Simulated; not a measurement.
# B₂+ (doublet): one geometry, many settings

What do other methods and options give for B₂+ (doublet) at this geometry, and how long do they take?

The runs use an electronic-structure code, Gaussian basis; the settings change from run to run.

17 further runs of the same task are left out: 3 for a known fault of the program, 5 that didn't finish, 9 set aside as unsound or not needed.

## Step 1: The system

The geometry is a PBE0/def2-TZVP stationary point (not a proven minimum) of the parent state, kept for this charge and spin.

2 atoms, charge 1, spin multiplicity 2.

Atoms are counted from 1 here; the program's logs count them from 0.

Bond lengths: B1–B2 1.562 Å.

## Step 2: CISD/cc-pCVTZ

File in.yaml:

```yaml
crystal:
  periodic: [false, false, false]
  atoms:
    - {symbol: B, position_ang: [0.000000, 0.000000, 0.000000]}
    - {symbol: B, position_ang: [0.000000, 0.000000, 1.561787]}
basis:
  gaussian: {orbitals: cc-pCVTZ}
total_charge: 1
magnetization: {spin_polarized: false, initial_magnetization: 1}
correlation: {active_space: {ras: {orbitals: [2, 1, 81], electrons: 5, max_holes: 2, max_particles: 2}, fixed_orbitals: true}}
```

Run with:

```console
$ dft run in.yaml --threads 1 --pin off --events-out ev --progress --plain --max-ram 2393MiB
```

Standard output:

```text
Functional definition: HF
  name "HF"
  cite "Fock, Z. Phys. 61, 126 (1930) doi:10.1007/BF01340294"
  parent pbe
  exchange = exact_x
  correlation = 0
542 factors; integrals over basis functions are off by at most 9.5e-4 eV
mean field evaluation 1: about -1326.4305 eV, gradient 5.7e0 eV
mean field evaluation 2: about -1326.4342 eV, gradient 5.7e0 eV
mean field evaluation 4: about -1326.6272 eV, gradient 3.6e-1 eV
mean field evaluation 8: about -1326.6283 eV, gradient 2.9e-4 eV
mean field evaluation 16: about -1326.6884 eV, gradient 2.2e-1 eV
mean field evaluation 32: about -1326.7785 eV, gradient 7.1e-1 eV
mean field evaluation 64: about -1326.2105 eV, gradient 6.6e0 eV
mean field evaluation 96: about -1326.3164 eV, gradient 6.8e0 eV
mean field evaluation 128: about -1326.6283 eV, gradient 1.1e-2 eV
mean field -1326.81487905 eV, -48.7595474576 hartree, gradient 1.5e-6 eV, S^2 0.750000; 13 other end points of the search recorded, 0 dependent functions left out
reference -1326.81487905 eV, -48.7595474576 hartree; 5, 4 occupied and 81, 82 virtual orbitals, 542 factors
state -1330.81652157 eV, -48.9066051078 hartree
Total energy: -1330.81652157 eV, -48.9066051078 hartree
```

Run time: 8.5 s. Hardware: 1 thread of Intel Xeon Platinum 8375C at 2.90GHz, shared host; peak memory 0.35 GiB.

From the report: 39,838 determinants.

## Step 3: CCSD(T) on ROHF/cc-pVDZ

File in.yaml:

```yaml
crystal:
  periodic: [false, false, false]
  atoms:
    - {symbol: B, position_ang: [0.000000, 0.000000, 0.000000]}
    - {symbol: B, position_ang: [0.000000, 0.000000, 1.561787]}
basis:
  gaussian: {orbitals: cc-pVDZ}
total_charge: 1
magnetization: {spin_polarized: false, initial_magnetization: 1}
correlation: {method: ccsd_t, electrons: all}
output: {forces: true}
```

Launched as before.

Standard output (excerpt; [...] marks lines left out):

```text
Functional definition: HF
  name "HF"
  cite "Fock, Z. Phys. 61, 126 (1930) doi:10.1007/BF01340294"
  parent pbe
[...]
266 factors; integrals over basis functions are off by at most 1.4e-3 eV
[...]
mean field -1326.62013501 eV, -48.7523907461 hartree, gradient 1.1e-6 eV, S^2 0.750000; 16 other end points of the search recorded, 0 dependent functions left out
[...]
determinant -1326.62013501 eV, -48.7523907461 hartree, with singles and doubles -1330.26680172 eV, -48.8864032762 hartree
determinant -1326.52991685 eV, -48.7490752901 hartree, with singles and doubles -1330.08312394 eV, -48.8796532419 hartree
determinant -1326.44960549 eV, -48.7461239018 hartree, with singles and doubles -1330.93881670 eV, -48.9110993710 hartree
determinant -1325.14909144 eV, -48.6983308922 hartree, with singles and doubles -1328.81899550 eV, -48.8331973787 hartree
determinant -1324.94950463 eV, -48.6909962120 hartree, with singles and doubles -1328.82306209 eV, -48.8333468231 hartree
determinant -1324.14967980 eV, -48.6616031919 hartree, with singles and doubles -1327.58792027 eV, -48.7879561986 hartree
determinant -1326.44960549 eV, -48.7461239018 hartree, with singles and doubles -1330.93787084 eV, -48.9110646113 hartree
unrestricted determinant -1328.60359329 eV, -48.8252814936 hartree, S^2 1.6877
reference -1326.44960549 eV, -48.7461239018 hartree; 5, 4 occupied and 23, 24 virtual orbitals, 266 factors
second order -3.26740393 eV of doubles, -0.03940840 eV of singles
cycle   1  -4.48826651 eV  change   -1.2e-6 eV  update   2.0e-6
[...]
cycle   3  -4.48826743 eV  change   -1.1e-6 eV  update   8.4e-7
perturbative correction -0.30202091 eV, -0.0110990637 hartree
WARN: these amplitudes may be one of several solutions (largest doubles amplitude 0.39, level shift 1.32 eV)
[...]
Total energy: -1331.23989383 eV, -48.9221637514 hartree
Atom 0 at     0.000000     0.000000     0.000000 Å, force     0.000000     0.000000    -4.630134 eV/Å
Atom 1 at     0.000000     0.000000     1.561787 Å, force    -0.000000    -0.000000     4.630134 eV/Å
Dipole moment:     0.000000     0.000000    -0.000001 e Å
```

Wall time 3 s (1 thread of Intel Xeon Platinum 8375C at 2.90GHz, shared host).

From the report: correlation -4.7903 eV; T1 0.030; largest double amplitude 0.39. The report flags that the cluster equations may have other roots.

## Step 4: CCSDT/def2-SVPD

File in.yaml:

```yaml
crystal:
  periodic: [false, false, false]
  atoms:
    - {symbol: B, position_ang: [0.000000, 0.000000, 0.000000]}
    - {symbol: B, position_ang: [0.000000, 0.000000, 1.561787]}
basis:
  gaussian: {orbitals: def2-SVPD}
total_charge: 1
magnetization: {spin_polarized: false, initial_magnetization: 1}
hamiltonian: {xc: {name: PBE}}
correlation: {method: ccsdt, electrons: outside_noble_gas}
scf: {lower_state_search: light}
output: {forces: true}
```

Same command.

Standard output (excerpt; [...] marks lines left out):

```text
Functional definition: PBE
  name "PBE"
  cite "Perdew, Burke & Ernzerhof, Phys. Rev. Lett. 77, 3865 (1996) doi:10.1103/PhysRevLett.77.3865"
  parent pbe
[...]
681 factors; integrals over basis functions are off by at most 1.6e-7 eV
[...]
mean field -1331.04829294 eV, -48.9151225485 hartree, gradient 1.1e-6 eV, S^2 0.750000; 10 other end points of the search recorded, 0 dependent functions left out
[...]
unrestricted determinant -1327.28152942 eV, -48.7766965424 hartree, S^2 1.7038
2 core orbitals not correlated: weight in the atoms' cores, before any rotation towards them, 1.000 or more for the frozen orbitals, at most 0.000 for the correlated occupied ones
reference -1324.56977675 eV, -48.6770414699 hartree; 3, 2 occupied and 35, 36 virtual orbitals, 681 factors
second order -3.82696474 eV of doubles, -0.22956289 eV of singles
cycle   1  -4.10844823 eV  change   -7.3e-1 eV  update   1.2e-1
[...]
cycle  21  -5.26021513 eV  change   -2.2e-7 eV  update   1.0e-7
WARN: these amplitudes may be one of several solutions (largest doubles amplitude 0.45, level shift 3.17 eV)
[...]
Total energy: -1329.82999188 eV, -48.8703508106 hartree
Atom 0 at     0.000000     0.000000     0.000000 Å, force     0.000000     0.000000    -4.430084 eV/Å
Atom 1 at     0.000000     0.000000     1.561787 Å, force    -0.000000    -0.000000     4.430084 eV/Å
Dipole moment:    -0.000000     0.000000     0.000000 e Å
```

Wall time 29 s (1 thread of Intel Xeon Platinum 8375C at 2.90GHz, shared host); peak memory 0.37 GiB.

From the report: correlation -5.2602 eV; T1 0.018; largest double amplitude 0.45. The orbitals are Kohn-Sham ones, so correlation energy and T1 don't compare with those on Hartree-Fock orbitals. The report flags that the cluster equations may have other roots.

## Step 5: CCSDT(Q)/B on UHF/cc-pVDZ

File in.yaml:

```yaml
crystal:
  periodic: [false, false, false]
  atoms:
    - {symbol: B, position_ang: [0.000000, 0.000000, 0.000000]}
    - {symbol: B, position_ang: [0.000000, 0.000000, 1.561787]}
basis:
  gaussian: {orbitals: cc-pVDZ, point_charges: [{charge: 1.00, position_ang: [3.608, 0.896, 0.516]}]}
total_charge: 1
magnetization: {spin_polarized: true, initial_magnetization: 1}
correlation: {method: ccsdt_q_b, electrons: outside_noble_gas}
output: {forces: true}
```

Launched as before.

Standard output (excerpt; [...] marks lines left out):

```text
Functional definition: HF
  name "HF"
  cite "Fock, Z. Phys. 61, 126 (1930) doi:10.1007/BF01340294"
  parent pbe
[...]
487 factors; integrals over basis functions are off by at most 1.5e-7 eV
[...]
mean field -1325.01686310 eV, -48.6934715904 hartree, gradient 2.0e-6 eV, S^2 1.682634; 27 other end points of the search recorded, 0 dependent functions left out
determinant -1325.01686310 eV, -48.6934715904 hartree, with singles and doubles -1327.24760438 eV, -48.7754498203 hartree
determinant -1324.99971761 eV, -48.6928415050 hartree, with singles and doubles -1327.24537274 eV, -48.7753678091 hartree
determinant -1324.79962818 eV, -48.6854883543 hartree, with singles and doubles -1327.04927957 eV, -48.7681615180 hartree
determinant -1324.78708188 eV, -48.6850272861 hartree, with singles and doubles -1327.04771487 eV, -48.7681040161 hartree
[...]
determinant -1322.91827623 eV, -48.6163499451 hartree, with singles and doubles -1327.29836978 eV, -48.7773154144 hartree
2 core orbitals not correlated: weight in the atoms' cores, before any rotation towards them, 1.000 or more for the frozen orbitals, at most 0.000 for the correlated occupied ones
reference -1325.01686310 eV, -48.6934715904 hartree; 3, 2 occupied and 23, 24 virtual orbitals, 487 factors
second order -1.43426041 eV of doubles, -0.00000000 eV of singles
cycle   1  -1.82228386 eV  change   -3.9e-1 eV  update   6.7e-2
[...]
cycle  45  -2.60999236 eV  change   -5.4e-9 eV  update   8.9e-8
perturbative correction -0.03046706 eV, -0.0011196437 hartree
WARN: these amplitudes may be one of several solutions (largest doubles amplitude 0.56, level shift 0.00 eV)
[...]
Total energy: -1327.65732252 eV, -48.7905066841 hartree
Atom 0 at     0.000000     0.000000     0.000000 Å, force    -0.392298    -0.097422    -5.075110 eV/Å
Atom 1 at     0.000000     0.000000     1.561787 Å, force    -0.376081    -0.093395     5.128014 eV/Å
Dipole moment:    -0.181579    -0.045093     0.024748 e Å
```

Run time: 25 s. Hardware: 1 thread of Intel Xeon Platinum 8375C at 2.90GHz, shared host; peak memory 0.26 GiB.

From the report: ⟨S²⟩ of the determinant 1.683 (pure doublet: 0.75); correlation -2.6405 eV; T1 0.150; largest double amplitude 0.56. The determinant is far from a pure spin state, so its energy mixes those of several spin states (harmless only where they are near-degenerate, as at dissociation). The report flags that the cluster equations may have other roots.

## Step 6: CCSDT(Q)/B/6-31++G**

File in.yaml:

```yaml
crystal:
  periodic: [false, false, false]
  atoms:
    - {symbol: B, position_ang: [0.000000, 0.000000, 0.000000]}
    - {symbol: B, position_ang: [0.000000, 0.000000, 1.561787]}
basis:
  gaussian: {orbitals: "6-31++G**"}
total_charge: 1
magnetization: {spin_polarized: true, initial_magnetization: 1}
hamiltonian: {xc: {name: r2SCAN}}
correlation: {method: ccsdt_q_b, electrons: outside_noble_gas}
accuracy: high
output: {forces: true}
```

The command is unchanged.

Standard output (excerpt; [...] marks lines left out):

```text
Functional definition: r2SCAN
  name "r2SCAN"
  cite "Furness, Kaplan, Ning, Perdew & Sun, J. Phys. Chem. Lett. 11, 8208 (2020) doi:10.1021/acs.jpclett.0c02405"
  cite "Furness, Kaplan, Ning, Perdew & Sun, J. Phys. Chem. Lett. 11, 9248 (2020) doi:10.1021/acs.jpclett.0c03077"
  parent r2scan
[...]
644 factors; integrals over basis functions are off by at most 3.3e-9 eV
[...]
mean field -1334.15919055 eV, -49.0294459272 hartree, gradient 1.9e-8 eV, S^2 1.557726; 24 other end points of the search recorded, 0 dependent functions left out
2 core orbitals not correlated: weight in the atoms' cores, before any rotation towards them, 1.000 or more for the frozen orbitals, at most 0.000 for the correlated occupied ones
reference -1328.27416640 eV, -48.8131752786 hartree; 3, 2 occupied and 33, 34 virtual orbitals, 644 factors
second order -1.81038261 eV of doubles, -0.11529105 eV of singles
cycle   1  -2.27119044 eV  change   -3.4e-1 eV  update   6.2e-2
[...]
cycle  49  -2.93950837 eV  change   3.2e-10 eV  update  8.7e-11
perturbative correction -0.02892599 eV, -0.0010630105 hartree
[...]
Total energy: -1331.24260075 eV, -48.9222632291 hartree
Atom 0 at     0.000000     0.000000     0.000000 Å, force     0.000000     0.000000    -4.153064 eV/Å
Atom 1 at     0.000000     0.000000     1.561787 Å, force    -0.000000    -0.000000     4.153064 eV/Å
Dipole moment:    -0.000000    -0.000000    -0.000832 e Å
```

Wall time 92 s (1 thread of Intel Xeon Platinum 8375C at 2.90GHz, shared host); peak memory 0.91 GiB.

From the report: ⟨S²⟩ of the determinant 1.558 (pure doublet: 0.75); correlation -2.9684 eV; T1 0.124; largest double amplitude 0.48. The determinant is far from a pure spin state, so its energy mixes those of several spin states (harmless only where they are near-degenerate, as at dissociation). The orbitals are Kohn-Sham ones, so correlation energy and T1 don't compare with those on Hartree-Fock orbitals.

## Step 7: All runs side by side

 † marks a result that the program doubts.

| level | correlated | functions | energy (eV) | time |
| --- | --- | --- | --- | --- |
| CISD/cc-pCVTZ | valence | 86 | -1330.8165 | 8.5 s |
| CCSD(T) on ROHF/cc-pVDZ † | all | 28 | -1331.2399 | 3 s |
| CCSDT/def2-SVPD (on PBE orbitals) † | outside noble gas | 40 | -1329.8300 | 29 s |
| CCSDT(Q)/B on UHF/cc-pVDZ (beside a point charge) † | outside noble gas | 28 | -1327.6573 | 25 s |
| CCSDT(Q)/B/6-31++G** (on r2SCAN orbitals) | outside noble gas | 38 | -1331.2426 | 92 s |

## Step 8: What came out

```
quantity                                            value
    runs                                                5
quickest                   CCSD(T) on ROHF/cc-pVDZ †, 3 s
 slowest  CCSDT(Q)/B/6-31++G** (on r2SCAN orbitals), 92 s
```

**Reading.** Total energies in different bases, with other cores or another treatment of relativity can't be set against each other. CCSDT(Q)/B/6-31++G** (on r2SCAN orbitals) took 31 times as long as CCSD(T) on ROHF/cc-pVDZ †; the jobs differ in more than the method.
